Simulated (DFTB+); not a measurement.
DFTB+ input (SCC-DFTB): The folder sk holds the Slater-Koster set scc that CP2K ships.

```
Geometry = xyzFormat {
10

C      0.59753466     1.74308735     0.00415876
C      0.59953286     0.40913995     0.00070042
C     -0.59953286    -0.40913995    -0.00070042
C     -0.59753466    -1.74308735    -0.00415876
H      1.51677473     2.31296276     0.00508382
H     -0.32918900     2.30525528     0.00617206
H      1.54641423    -0.12382865    -0.00124931
H     -1.54641423     0.12382865     0.00124931
H      0.32918900    -2.30525528    -0.00617206
H     -1.51677473    -2.31296276    -0.00508382
}
Driver = GeometryOptimization {
  Optimizer = Rational {}
  MaxSteps = 500
  OutputPrefix = "geo_end"
  Convergence { GradElem = 1e-5 }
}
Hamiltonian = DFTB {
  SCC = Yes
  SCCTolerance = 1e-8
  MaxSCCIterations = 300
  Charge = 0
  SlaterKosterFiles = Type2FileNames {
    Prefix = "sk/"
    Separator = ""
    Suffix = ".spl"
    LowerCaseTypeName = Yes
  }
  MaxAngularMomentum {
    C = "p"
    H = "s"
  }
  Filling = Fermi { Temperature [K] = 0 }
}
ParserOptions { ParserVersion = 14 }
```

Output:

```
|===============================================================================
|
|  DFTB+ development version
|
|  Copyright (C) 2006 - 2025  DFTB+ developers group
|
|===============================================================================
|
|  When publishing results obtained with DFTB+, please cite the following
|  reference:
|
|    Recent Developments in DFTB+, a Software Package for Efficient Atomistic
|    Quantum Mechanical Simulations, J. Phys. Chem. A 129, 5373−5390 (2025).
|    [https://doi.org/10.1021/acs.jpca.5c01146]
|
|  You should also cite additional publications crediting the parametrization
|  data you use. Please consult the documentation of the SK-files for the
|  references.
|
|===============================================================================

Reading input file 'dftb_in.hsd'
Parser version: 14

--------------------------------------------------------------------------------
Reading SK-files:
./sk/cc.spl
./sk/ch.spl
./sk/hh.spl
Done.

Processed input in HSD format written to 'dftb_pin.hsd'

Starting initialization...
--------------------------------------------------------------------------------
Mode:                        Geometry optimisation relaxation
Self consistent charges:     Yes
SCC-tolerance:                 0.100000E-07
Max. scc iterations:                    300
Shell resolved Hubbard:      No
Spin polarisation:           No
Nr. of up electrons:            11.000000
Nr. of down electrons:          11.000000
Periodic boundaries:         No
Electronic solver:           Relatively robust
Mixer:                       Broyden mixer
Mixing parameter:                  0.200000
Nr. of chrg. vec. in memory:            300
Max. SCC-cycles:                        300
Max. nr. of geometry steps:             500
Electronic temperature:              0.100000E-07 H      0.272114E-06 eV
Initial charges:             Set automatically (system chrg:   0.000E+00)
Included shells:             C:  s, p
                             H:  s
Extra options:
                             Mulliken analysis
Force type                   original

--------------------------------------------------------------------------------

[...]
    4   -0.93019893E+01   -0.53290705E-14    0.14733417E-08
********************************************************************************

 Total charge:    -0.00000000

 Atomic gross charges (e)
 Atom           Charge
    1      -0.18867798
    2      -0.04133357
    3      -0.04133357
    4      -0.18867798
    5       0.07985330
    6       0.08125038
    7       0.06890788
    8       0.06890788
    9       0.08125038
   10       0.07985330

Nr. of electrons (up):     22.00000000
Atom populations (up)
 Atom       Population
    1       4.18867798
    2       4.04133357
    3       4.04133357
    4       4.18867798
    5       0.92014670
    6       0.91874962
    7       0.93109212
    8       0.93109212
    9       0.91874962
   10       0.92014670

l-shell populations (up)
 Atom Sh.   l       Population
    1   1   0       1.26525196
    1   2   1       2.92342603
    2   1   0       1.21236042
    2   2   1       2.82897315
    3   1   0       1.21236042
    3   2   1       2.82897315
    4   1   0       1.26525196
    4   2   1       2.92342603
    5   1   0       0.92014670
    6   1   0       0.91874962
    7   1   0       0.93109212
    8   1   0       0.93109212
    9   1   0       0.91874962
   10   1   0       0.92014670

Orbital populations (up)
 Atom Sh.   l   m       Population  Label
    1   1   0   0       1.26525196  s
    1   2   1  -1       0.94791462  p_y
    1   2   1   0       1.02351690  p_z
    1   2   1   1       0.95199451  p_x
    2   1   0   0       1.21236042  s
    2   2   1  -1       0.92618533  p_y
    2   2   1   0       0.97648225  p_z
    2   2   1   1       0.92630557  p_x
    3   1   0   0       1.21236042  s
    3   2   1  -1       0.92618533  p_y
    3   2   1   0       0.97648225  p_z
    3   2   1   1       0.92630557  p_x
    4   1   0   0       1.26525196  s
    4   2   1  -1       0.94791462  p_y
    4   2   1   0       1.02351690  p_z
    4   2   1   1       0.95199451  p_x
    5   1   0   0       0.92014670  s
    6   1   0   0       0.91874962  s
    7   1   0   0       0.93109212  s
    8   1   0   0       0.93109212  s
    9   1   0   0       0.91874962  s
   10   1   0   0       0.92014670  s

Fermi level:                        -0.1562161632 H           -4.2509 eV
Band energy:                        -8.9314882279 H         -243.0382 eV
TS:                                  0.0000000000 H            0.0000 eV
Band free energy (E-TS):            -8.9314882279 H         -243.0382 eV
Extrapolated E(0K):                 -8.9314882279 H         -243.0382 eV
Input / Output electrons (q):     22.0000000000     22.0000000000

Energy H0:                          -9.3060193920 H         -253.2297 eV
Energy SCC:                          0.0040301051 H            0.1097 eV
Total Electronic energy:            -9.3019892868 H         -253.1200 eV
Repulsive energy:                    0.2230053322 H            6.0683 eV
Total energy:                       -9.0789839546 H         -247.0517 eV
Extrapolated to 0:                  -9.0789839546 H         -247.0517 eV
Total Mermin free energy:           -9.0789839546 H         -247.0517 eV
Force related energy:               -9.0789839546 H         -247.0517 eV

Non-constrained calculation

SCC converged

Full geometry written in geo_end.{xyz|gen}

Dipole moment:   -0.00000000   -0.00000000   -0.00000000 au
Dipole moment:   -0.00000000   -0.00000000   -0.00000000 Debye

Geometry converged
```
